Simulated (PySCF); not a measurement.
# UB2PLYP/def2-TZVPPD run of NO (nitric oxide)

Aim: the vertical ionisation energy of NO (nitric oxide) at UB2PLYP/def2-TZVPPD, from 2 runs. The job is set up through a Python script.

The results are computed with PySCF 2.14.0.

3 further runs of the same task are left out: 1 that didn't finish, 2 set aside as unsound or not needed. Runs told in other sessions of the task aren't counted.

**Experimental background.**

Nitric oxide is a stable gaseous radical with a regular $^2\Pi$ ground state, the $^2\Pi_{1/2}$ component lying below $^2\Pi_{3/2}$ [1]. Its electric dipole moment is small, $0.15872 \pm 0.00002$ D, a value quoted from earlier work [1].

The rotational and fine-structure constants come from high-resolution spectroscopy, with $1\sigma$ uncertainties. A joint fit to several isotopologues gives $Y_{01} = 51111.1842 \pm 0.0011$ MHz for $^{14}$N$^{16}$O [1]. This Dunham coefficient is close to, but not identical with, the Born–Oppenheimer equilibrium rotational constant. The same fit gives an equilibrium spin-orbit constant of $3695477.03 \pm 0.21$ MHz [1]. For $^{14}$N$^{18}$O in its vibrational ground state, terahertz measurements at room temperature on gas enriched to 97% in $^{18}$O give $3691991.767 \pm 0.053$ MHz [1]. The two differ by about 3485 MHz, mostly because the second is averaged over zero-point vibration; a calculation at the equilibrium bond length is therefore better compared with the first.

The magnetic hyperfine constants of $^{14}$N, measured in $^{14}$N$^{18}$O ($v=0$), are $a = 84.214 \pm 0.039$ MHz for the nuclear spin-orbital term, $b_F = 22.425 \pm 0.14$ MHz for the Fermi contact term, and $c = -58.871 \pm 0.2$ MHz and $d = 112.585 \pm 0.011$ MHz for the dipolar terms [1]. For $^{17}$O, the joint fit gives $a = -173.0583 \pm 0.01$ MHz, $b_F = -35.460 \pm 0.11$ MHz, $c = 92.871 \pm 0.17$ MHz and $d = -206.1216 \pm 0.007$ MHz [1]. All four signs are reversed between the nuclei, as their magnetic moments have opposite signs.

The quadrupole coupling constants of $^{14}$N in $^{14}$N$^{18}$O are $eQq_1 = -1.837 \pm 0.027$ MHz (axial) and $eQq_2 = 23.76 \pm 0.74$ MHz (perpendicular) [1]. The corresponding $^{17}$O values are $-1.425 \pm 0.047$ MHz and $-30.02 \pm 1.6$ MHz [1].

At the nitrogen K-edge, the static soft X-ray absorption spectrum of the gas, recorded with a high-harmonic source, has a strong peak at 399.8 eV and weak peaks around 407.5 eV [2]. They are assigned, with the help of ab initio calculations, to excitation of a nitrogen 1s electron into the $2\pi$ orbital and into Rydberg orbitals, respectively [2]. The measured spectrum agrees well with a synchrotron reference [2].

Sources

[1] "Terahertz spectroscopy of N$^{18}$O and isotopic invariant fit of several nitric oxide isotopologs" (2014, arXiv:1412.4974)
[2] "Real-time observation of electronic, vibrational, and rotational dynamics in nitric oxide with attosecond soft X-ray pulses at 400 eV" (2019, arXiv:1904.10456)

The runs below aren't set against these values.

### 1 The structure to begin with

NO: 2 atoms, total charge 0, spin state doublet. SMILES: `[N]=O`. The shape is that of a GFN2-xTB optimisation.

Bond lengths: N1–O2 1.155 Å.

### 2 A single-point energy at UB2PLYP/def2-TZVPPD

run.py

```python
from pyscf import gto, dft, mp

mol = gto.Mole()
mol.atom = '''
N     -0.490230     0.179450    -0.247330
O      0.490230    -0.179450     0.247330
'''
mol.spin = 1
mol.basis = 'def2-tzvppd'
mol.verbose = 3
mol.max_memory = 1860
mol.charge = 0
mol.build()

ks = dft.UKS(mol)
ks.xc = '0.53*HF + 0.47*B88, 0.73*LYP'
ks.grids.level = 5
ks.conv_tol = 1e-10
ks.kernel()
if not ks.converged:
    ks = ks.newton().run(ks.mo_coeff, ks.mo_occ)

pt = mp.MP2(ks, frozen=2).run()
e_tot = ks.e_tot + 0.27 * pt.e_corr
print('PT2 part  %.8f' % (0.27 * pt.e_corr))
print('Final energy', e_tot)
```

Command:

```bash
OMP_NUM_THREADS=1 python run.py
```

The log of the run:

```text
WARN: HOMO -0.0985312340541946 >= LUMO -0.0985312340541955

converged SCF energy = -129.73266388395  <S^2> = 0.7573909  2S+1 = 2.0073773
E(UMP2) = -130.229373234719  E_corr = -0.496709350768888
E(SCS-UMP2) = -130.21411596431  E_corr = -0.481452080360264
PT2 part  -0.13411152
Final energy -129.86677540865776
```

It took 7.5 s on 1 thread of Intel Xeon Platinum 8375C at 2.90GHz (Ice Lake), shared host; peak memory 0.36 GiB.

### 3 The singlet cation at the same level

input.xyz

```xyz
2

N     -0.490230     0.179450    -0.247330
O      0.490230    -0.179450     0.247330
```

input.py

```python
from pyscf import gto, dft, mp

system = gto.Mole()
system.atom = 'input.xyz'
system.charge = 1
system.basis = 'def2-tzvppd'
system.verbose = 4
system.max_memory = 1860
system.spin = 0
system.build()

myscf = dft.RKS(system)
myscf.xc = '0.53*HF + 0.47*B88, 0.73*LYP'
myscf.conv_tol = 1e-10
myscf.grids.level = 5
myscf.kernel()
if not myscf.converged:
    myscf = myscf.newton().run(myscf.mo_coeff, myscf.mo_occ)

pt = mp.MP2(myscf, frozen=2).run()
energy = myscf.e_tot + 0.27 * pt.e_corr
print('PT2 part  %.8f' % (0.27 * pt.e_corr))
print('E = %.10f Eh' % energy)
```

Command:

```bash
OMP_NUM_THREADS=1 python input.py
```

The log of the run:

```text
PySCF version 2.14.0

[INPUT] num. atoms = 2
[INPUT] num. electrons = 14
[INPUT] charge = 1
[INPUT] spin (= nelec alpha-beta = 2S) = 0
[INPUT] symmetry False subgroup None
[INPUT] Mole.unit = angstrom
[INPUT] Symbol           X                Y                Z      unit          X                Y                Z       unit  Magmom
[INPUT]  1 N     -0.490230000000   0.179450000000  -0.247330000000 AA   -0.926400438046   0.339111353053  -0.467385962389 Bohr   0.0
[INPUT]  2 O      0.490230000000  -0.179450000000   0.247330000000 AA    0.926400438046  -0.339111353053   0.467385962389 Bohr   0.0

nuclear repulsion = 25.6496318634862
number of shells = 27
number of NR pGTOs = 107
number of NR cGTOs = 77
basis = def2-tzvppd
ecp = {}

******** <class 'pyscf.dft.rks.RKS'> ********
method = RKS
initial guess = minao
damping factor = 0
level_shift factor = 0
DIIS = <class 'pyscf.scf.diis.CDIIS'>
diis_start_cycle = 1
diis_space = 8
diis_damp = 0
SCF conv_tol = 1e-10
SCF conv_tol_grad = None
SCF max_cycles = 50
direct_scf = True
direct_scf_tol = 1e-13
XC library pyscf.dft.libxc version 7.0.0
    S. Lehtola, C. Steigemann, M. J.T. Oliveira, and M. A.L. Marques.,  SoftwareX 7, 1–5 (2018)
XC functionals = 0.53*HF + 0.47*B88, 0.73*LYP
    A. D. Becke.,  Phys. Rev. A 38, 3098 (1988)
    C. Lee, W. Yang, and R. G. Parr.,  Phys. Rev. B 37, 785 (1988)
    B. Miehlich, A. Savin, H. Stoll, and H. Preuss.,  Chem. Phys. Lett. 157, 200 (1989)
radial grids:
    Treutler-Ahlrichs [JCP 102, 346 (1995); DOI:10.1063/1.469408] (M4) radial grids

becke partition: Becke, JCP 88, 2547 (1988); DOI:10.1063/1.454033
pruning grids: <function nwchem_prune>
grids dens level: 5
symmetrized grids: False
atomic radii adjust function: <function treutler_atomic_radii_adjust>
small_rho_cutoff = 0
Set gradient conv threshold to 1e-05
Initial guess from minao.
tot grids = 85096
init E= -129.861276761692
  HOMO = -0.467169682848819  LUMO = -0.0985312340541934  gap/eV = 10.03116
cycle= 1 E= -129.218216829501  delta_E= 0.643  |g|= 0.768  |ddm|= 1.22
  HOMO = -1.07882101744303  LUMO = -0.567795831635926  gap/eV = 13.90570
cycle= 2 E= -129.012499767049  delta_E= 0.206  |g|= 1.43  |ddm|= 0.869
  HOMO = -1.05062605891414  LUMO = -0.512061599941951  gap/eV = 14.65509
cycle= 3 E= -129.344028688752  delta_E= -0.332  |g|= 0.256  |ddm|= 0.557
  HOMO = -1.00430067844596  LUMO = -0.455214694899257  gap/eV = 14.94139
cycle= 4 E= -129.353699220905  delta_E= -0.00967  |g|= 0.0196  |ddm|= 0.0999
  HOMO = -1.00118900931578  LUMO = -0.448170349151885  gap/eV = 15.04840
cycle= 5 E= -129.353773638323  delta_E= -7.44e-05  |g|= 0.00205  |ddm|= 0.013
  HOMO = -1.00089444888987  LUMO = -0.4478874058972  gap/eV = 15.04809
cycle= 6 E= -129.353774289387  delta_E= -6.51e-07  |g|= 0.000349  |ddm|= 0.00149
  HOMO = -1.00105155356003  LUMO = -0.448028819158684  gap/eV = 15.04852
cycle= 7 E= -129.353774317647  delta_E= -2.83e-08  |g|= 2.8e-05  |ddm|= 0.000299
  HOMO = -1.00105889244759  LUMO = -0.448031784143374  gap/eV = 15.04863
cycle= 8 E= -129.353774317813  delta_E= -1.66e-10  |g|= 3.27e-06  |ddm|= 2.7e-05
  HOMO = -1.00105902430838  LUMO = -0.448031869966757  gap/eV = 15.04864
cycle= 9 E= -129.353774317816  delta_E= -2.22e-12  |g|= 9.88e-07  |ddm|= 3.1e-06
  HOMO = -1.00105910499929  LUMO = -0.448031926015042  gap/eV = 15.04864
Extra cycle  E= -129.353774317815  delta_E= 3.41e-13  |g|= 1.69e-06  |ddm|= 1.06e-06
converged SCF energy = -129.353774317815

******** <class 'pyscf.mp.mp2.RMP2'> ********
nocc = 5, nmo = 75
frozen orbitals 2
E(RMP2) = -129.917966763764  E_corr = -0.564192445948615
E(SCS-RMP2) = -129.900773018388  E_corr = -0.546998700573129
E_corr(same-spin) = -0.150037193729087
E_corr(oppo-spin) = -0.414155252219528
PT2 part  -0.15233196
E = -129.5061062782 Eh
```

It took 4.2 s on 1 thread of Intel Xeon Platinum 8375C at 2.90GHz (Ice Lake), shared host; peak memory 0.35 GiB.

### 4 Summary of results

Level: UB2PLYP/def2-TZVPPD, 2 core orbitals frozen.

| quantity | value |
| --- | --- |
| doublet NO: total energy | -129.86678 Eh |
| doublet NO: dipole moment (SCF part) | 0.05 D |
| doublet NO: HOMO energy (SCF part's orbitals) (highest over α and β) | -8.47 eV |
| doublet NO: LUMO energy (SCF part's orbitals) (lowest over α and β) | -0.95 eV |
| doublet NO: ⟨S²⟩ | 0.757 |
| singlet cation: total energy | -129.50611 Eh |
| singlet cation: HOMO energy (SCF part's orbitals) | -27.24 eV |
| singlet cation: LUMO energy (SCF part's orbitals) | -12.19 eV |
| singlet cation: HOMO–LUMO gap (SCF part's orbitals) | 15.05 eV |
| vertical ionisation energy (to the singlet cation) | 9.814 eV |

What this shows: The vertical ionisation energy comes to 9.81 eV (947 kJ/mol).
